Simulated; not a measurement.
For 1T (CdI2-type) ZrS₂, rVV10 (plane waves, PAW) gives:

- lattice constant a: 3.702 Å
- lattice parameter c: 5.830 Å

What does PBE0 (plane waves, PAW) give for the same quantities?


- lattice constant a: 3.677 Å (drops by 0.7 %)
- lattice parameter c: 6.575 Å (rises by 13 %)

For comparison: lattice constant a 3.662 Å (measured, temperature not stated, not corrected to a static lattice; as tabulated in Björkman (2014), arXiv:1406.2436); lattice parameter c 5.805 Å (measured, temperature not stated, zero-point anharmonic expansion removed (computed with revB86b-DF2); no thermal correction; as tabulated in Björkman (2014), arXiv:1406.2436).

Changes are worked out from the printed values.

Unless a cell is named, each level is at its own relaxed cell (rVV10 23.07, PBE0 25.67 Å³/atom).

Caveats: the cell comes from a level without a dispersion term, which matters for the spacing of layers, chains or molecules (PBE0). The program's density-functional and Hartree–Fock values are scalar-relativistic unless marked +SOC, with PAW data made under PBE.
